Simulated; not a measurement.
**AlNaH₂ (singlet): wave-function methods side by side at scale of all distances = 1.766, cc-pVDZ**

Aim: climb from Hartree-Fock through coupled cluster and multireference methods for AlNaH₂ (singlet) at one geometry and basis, and see what each rung misses.

The runs use an electronic-structure code, Gaussian basis; cc-pVDZ, core rule «outside noble gas», up to 10 orbitals frozen.

The runs, in order: UHF; CCSD(T) on RHF; CCSD(T) on UHF; BCCD(T) on RHF; CISD; CCSDT(Q) on RHF; CCSDT(Q) on UHF; CASSCF and MRCISD+Q, 2 electrons in 2 orbitals; CASSCF and NEVPT2, 2 electrons in 2 orbitals; Full CI.

38 further runs of the same task are left out: 24 for a known fault of the program, 12 that didn't finish, 2 set aside as unsound or not needed.

## Step 1: The system

The geometry derives from a PBE0/def2-TZVP stationary point (not a proven minimum). All distances are scaled together.

4 atoms, charge 0, spin multiplicity 1.

Atoms are counted from 1 here; the program's logs count them from 0.

No contacts short enough for the rule that draws bonds.

In the tables R marks a restricted determinant and U an unrestricted one; 'pair' is the active space of 2 electrons in 2 orbitals; energies count from the table's Hartree-Fock row.

## Step 2: UHF

Input file in.yaml:

```yaml
crystal:
  periodic: [false, false, false]
  atoms:
    - {symbol: Al, position_ang: [0.000000, 0.000000, 2.202054]}
    - {symbol: Na, position_ang: [0.000000, 0.000000, -2.924558]}
    - {symbol: H, position_ang: [0.000000, 2.314297, 3.879254]}
    - {symbol: H, position_ang: [0.000000, -2.314297, 3.879254]}
basis:
  gaussian: {orbitals: cc-pVDZ}
magnetization: {spin_polarized: true, initial_magnetization: 0}
hamiltonian: {xc: hf}
output: {orbitals: {seedname: orbitals}}
```

On the command line:

```
dft run in.yaml --threads 1 --pin off --events-out ev --progress --plain --max-ram 2393MiB
```

The program printed:

```text
Functional definition: HF
  name "HF"
  cite "Fock, Z. Phys. 61, 126 (1930) doi:10.1007/BF01340294"
  parent pbe
  exchange = exact_x
  correlation = 0
433 factors; integrals over basis functions are off by at most 6.3e-4 eV
mean field evaluation 1: about -11009.3947 eV, gradient 9.5e0 eV
mean field evaluation 2: about -11009.3959 eV, gradient 9.5e0 eV
mean field evaluation 4: about -11011.4663 eV, gradient 1.4e0 eV
mean field evaluation 8: about -11011.5480 eV, gradient 3.0e-3 eV
mean field evaluation 16: about -11012.6556 eV, gradient 2.2e0 eV
mean field evaluation 32: about -11013.4722 eV, gradient 1.6e-1 eV
mean field evaluation 64: about -11013.3928 eV, gradient 1.0e0 eV
mean field evaluation 96: about -11013.5679 eV, gradient 2.2e-1 eV
mean field evaluation 128: about -11007.6654 eV, gradient 5.8e0 eV
mean field evaluation 160: about -11013.5678 eV, gradient 2.0e-1 eV
mean field evaluation 192: about -11013.0481 eV, gradient 1.6e0 eV
mean field evaluation 224: about -11013.0414 eV, gradient 2.2e-1 eV
mean field evaluation 256: about -11011.4562 eV, gradient 2.0e0 eV
mean field evaluation 288: about -11009.0223 eV, gradient 2.7e0 eV
mean field evaluation 320: about -11013.0830 eV, gradient 4.1e-1 eV
mean field evaluation 352: about -11003.8462 eV, gradient 8.3e0 eV
mean field -11013.57151868 eV, -404.7412880447 hartree, gradient 8.3e-6 eV, S^2 1.676024; 10 other end points of the search recorded, 0 dependent functions left out
reference -11013.57151868 eV, -404.7412880447 hartree; 13, 13 occupied and 33, 33 virtual orbitals, 433 factors
Total energy: -11013.57151868 eV, -404.7412880447 hartree
```

Run time: 4 s. Hardware: 1 thread of Arm Neoverse N1, shared host.

From the report: ⟨S²⟩ of the determinant 1.676 (pure singlet: 0.00). The determinant is far from a pure spin state, so its energy mixes those of several spin states (harmless only where they are near-degenerate, as at dissociation).

The unrestricted solution breaks the spin symmetry, so the restricted determinant is unstable here.

## Step 3: CCSD(T) on RHF

Edit in.yaml of step 2 so:

```diff
@@ -9,4 +9,3 @@
   gaussian: {orbitals: cc-pVDZ}
-magnetization: {spin_polarized: true, initial_magnetization: 0}
-hamiltonian: {xc: hf}
-output: {orbitals: {seedname: orbitals}}
+magnetization: {spin_polarized: false}
+correlation: {method: ccsd_t, electrons: outside_noble_gas}
```

Launched as before.

The program printed, shortened:

```text
Functional definition: HF
  name "HF"
  cite "Fock, Z. Phys. 61, 126 (1930) doi:10.1007/BF01340294"
  parent pbe
[...]
433 factors; integrals over basis functions are off by at most 6.3e-4 eV
[...]
mean field -11011.54795086 eV, -404.6669232988 hartree, gradient 3.3e-6 eV, S^2 0.000000; 0 other end points of the search recorded, 0 dependent functions left out; unrestricted orbitals would lower it
[...]
unrestricted determinant -11013.57151868 eV, -404.7412880447 hartree, S^2 1.6760
10 core orbitals not correlated: weight in the atoms' cores, before any rotation towards them, 1.000 or more for the frozen orbitals, at most 0.000 for the correlated occupied ones
reference -11011.54795086 eV, -404.6669232988 hartree; 3, 3 occupied and 33, 33 virtual orbitals, 433 factors
second order -2.35407356 eV of doubles, -0.00000000 eV of singles
cycle   1  -2.86463620 eV  change   -5.1e-1 eV  update   2.0e-1
[...]
cycle  23  -3.74591355 eV  change   -8.3e-7 eV  update   3.2e-6
perturbative correction -0.44724074 eV, -0.0164357941 hartree
WARN: the results are in doubt because among natural orbitals full CI differs from the method by +0.105 eV
Total energy: -11015.74110515 eV, -404.8210188769 hartree
In doubt: among natural orbitals full CI differs from the method by +0.105 eV
```

It took 4.3 s on 1 thread of Arm Neoverse N1, shared host.

From the report: correlation -4.1932 eV; T1 0.187; largest double amplitude 0.45. The program marks this result as in doubt; its last lines say why.

## Step 4: CCSD(T) on UHF

Edit in.yaml of step 3 so:

```diff
@@ -9,3 +9,3 @@
   gaussian: {orbitals: cc-pVDZ}
-magnetization: {spin_polarized: false}
+magnetization: {spin_polarized: true, initial_magnetization: 0}
 correlation: {method: ccsd_t, electrons: outside_noble_gas}
```

Launched as before.

The program printed, shortened:

```text
Functional definition: HF
  name "HF"
  cite "Fock, Z. Phys. 61, 126 (1930) doi:10.1007/BF01340294"
  parent pbe
[...]
433 factors; integrals over basis functions are off by at most 6.3e-4 eV
[...]
mean field -11013.57151868 eV, -404.7412880447 hartree, gradient 7.6e-7 eV, S^2 1.676024; 27 other end points of the search recorded, 0 dependent functions left out
determinant -11013.57151868 eV, -404.7412880447 hartree, with singles and doubles -11015.41645180 eV, -404.8090880863 hartree
determinant -11013.47217845 eV, -404.7376373583 hartree, with singles and doubles -11015.27269400 eV, -404.8038050844 hartree
determinant -11013.23122162 eV, -404.7287823581 hartree, with singles and doubles -11014.92189535 eV, -404.7909134721 hartree
determinant -11013.04476580 eV, -404.7219302335 hartree, with singles and doubles -11014.40557445 eV, -404.7719390288 hartree
[...]
determinant -11013.23122162 eV, -404.7287823581 hartree, with singles and doubles -11015.04607293 eV, -404.7954769140 hartree
determinant -11013.08277577 eV, -404.7233270739 hartree, with singles and doubles -11015.43274202 eV, -404.8096867408 hartree
determinant -11013.08277577 eV, -404.7233270739 hartree, with singles and doubles -11015.45312227 eV, -404.8104357010 hartree
determinant -11011.54795086 eV, -404.6669232988 hartree, with singles and doubles -11015.20996823 eV, -404.8014999549 hartree
10 core orbitals not correlated: weight in the atoms' cores, before any rotation towards them, 1.000 or more for the frozen orbitals, at most 0.000 for the correlated occupied ones
reference -11013.57151868 eV, -404.7412880447 hartree; 3, 3 occupied and 33, 33 virtual orbitals, 433 factors
second order -1.02839839 eV of doubles, -0.00000000 eV of singles
cycle   1  -1.93480098 eV  change    6.6e-7 eV  update   3.7e-6
perturbative correction -0.08850178 eV, -0.0032523805 hartree
Total energy: -11015.59482145 eV, -404.8156430499 hartree
```

It took 21 s on 1 thread of Arm Neoverse N1, shared host.

From the report: ⟨S²⟩ of the determinant 1.676 (pure singlet: 0.00); correlation -2.0233 eV; T1 0.096; largest double amplitude 0.14. The determinant is far from a pure spin state, so its energy mixes those of several spin states (harmless only where they are near-degenerate, as at dissociation).

## Step 5: BCCD(T) on RHF

Edit in.yaml of step 4 so:

```diff
@@ -9,3 +9,3 @@
   gaussian: {orbitals: cc-pVDZ}
-magnetization: {spin_polarized: true, initial_magnetization: 0}
-correlation: {method: ccsd_t, electrons: outside_noble_gas}
+magnetization: {spin_polarized: false}
+correlation: {method: bccd_t, electrons: outside_noble_gas}
```

Same command.

The program printed, shortened:

```text
Functional definition: HF
  name "HF"
  cite "Fock, Z. Phys. 61, 126 (1930) doi:10.1007/BF01340294"
  parent pbe
[...]
433 factors; integrals over basis functions are off by at most 6.3e-4 eV
[...]
mean field -11011.54795086 eV, -404.6669232988 hartree, gradient 3.3e-6 eV, S^2 0.000000; 0 other end points of the search recorded, 0 dependent functions left out; unrestricted orbitals would lower it
[...]
unrestricted determinant -11013.57151868 eV, -404.7412880447 hartree, S^2 1.6760
10 core orbitals not correlated: weight in the atoms' cores, before any rotation towards them, 1.000 or more for the frozen orbitals, at most 0.000 for the correlated occupied ones
reference -11011.54795086 eV, -404.6669232988 hartree; 3, 3 occupied and 33, 33 virtual orbitals, 433 factors
second order -2.35407356 eV of doubles, -0.00000000 eV of singles
cycle   1  -2.90701644 eV  change   -5.5e-1 eV  update   2.0e-1
[...]
cycle  24  -3.77651172 eV  change    3.3e-6 eV  update   1.8e-6
perturbative correction -0.31985375 eV, -0.0117544086 hartree
Total energy: -11015.64431633 eV, -404.8174619534 hartree
```

Wall time 4.6 s (1 thread of Arm Neoverse N1, shared host).

From the report: correlation -4.0964 eV; largest double amplitude 0.44.

## Step 6: CISD

Edit in.yaml of step 5 so:

```diff
@@ -9,3 +9,2 @@
   gaussian: {orbitals: cc-pVDZ}
-magnetization: {spin_polarized: false}
-correlation: {method: bccd_t, electrons: outside_noble_gas}
+correlation: {active_space: {ras: {orbitals: [3, 0, 33], electrons: 6, max_holes: 2, max_particles: 2}, fixed_orbitals: true}}
```

Launched as before.

The program printed:

```text
Functional definition: HF
  name "HF"
  cite "Fock, Z. Phys. 61, 126 (1930) doi:10.1007/BF01340294"
  parent pbe
  exchange = exact_x
  correlation = 0
433 factors; integrals over basis functions are off by at most 6.3e-4 eV
mean field evaluation 1: about -11009.3947 eV, gradient 1.3e1 eV
mean field evaluation 2: about -11009.3959 eV, gradient 1.3e1 eV
mean field evaluation 4: about -11011.4663 eV, gradient 1.9e0 eV
mean field evaluation 8: about -11011.5480 eV, gradient 2.2e-3 eV
mean field -11011.54795086 eV, -404.6669232988 hartree, gradient 3.3e-6 eV, S^2 0.000000; 0 other end points of the search recorded, 0 dependent functions left out
reference -11011.54795086 eV, -404.6669232988 hartree; 13, 13 occupied and 33, 33 virtual orbitals, 433 factors
state -11014.72682640 eV, -404.7837448203 hartree
Total energy: -11014.72682640 eV, -404.7837448203 hartree
```

It took 1.5 s on 1 thread of Arm Neoverse N1, shared host.

From the report: 3,816 determinants.

## Step 7: CCSDT(Q) on RHF

Edit in.yaml of step 6 so:

```diff
@@ -9,2 +9,3 @@
   gaussian: {orbitals: cc-pVDZ}
-correlation: {active_space: {ras: {orbitals: [3, 0, 33], electrons: 6, max_holes: 2, max_particles: 2}, fixed_orbitals: true}}
+magnetization: {spin_polarized: false}
+correlation: {method: ccsdt_q, electrons: outside_noble_gas}
```

Same command.

The program printed, shortened:

```text
Functional definition: HF
  name "HF"
  cite "Fock, Z. Phys. 61, 126 (1930) doi:10.1007/BF01340294"
  parent pbe
[...]
832 factors; integrals over basis functions are off by at most 1.2e-7 eV
[...]
mean field -11011.54796681 eV, -404.6669238850 hartree, gradient 3.4e-6 eV, S^2 0.000000; 0 other end points of the search recorded, 0 dependent functions left out; unrestricted orbitals would lower it
[...]
unrestricted determinant -11013.57153856 eV, -404.7412887752 hartree, S^2 1.6760
10 core orbitals not correlated: weight in the atoms' cores, before any rotation towards them, 1.000 or more for the frozen orbitals, at most 0.000 for the correlated occupied ones
reference -11011.54796681 eV, -404.6669238850 hartree; 3, 3 occupied and 33, 33 virtual orbitals, 832 factors
second order -2.35417686 eV of doubles, -0.00000000 eV of singles
cycle   1  -2.86469274 eV  change   -5.1e-1 eV  update   2.1e-1
[...]
cycle  39  -4.15423772 eV  change   -9.3e-8 eV  update   2.3e-7
perturbative correction -0.05599966 eV, -0.0020579497 hartree
WARN: these amplitudes may be one of several solutions (largest doubles amplitude 0.75, level shift 0.00 eV)
Total energy: -11015.75820419 eV, -404.8216472550 hartree
```

Run time: 12 s. Hardware: 1 thread of Arm Neoverse N1, shared host.

From the report: correlation -4.2102 eV; T1 0.246; largest double amplitude 0.75. The report flags that the cluster equations may have other roots.

[end of part 1 of 2]
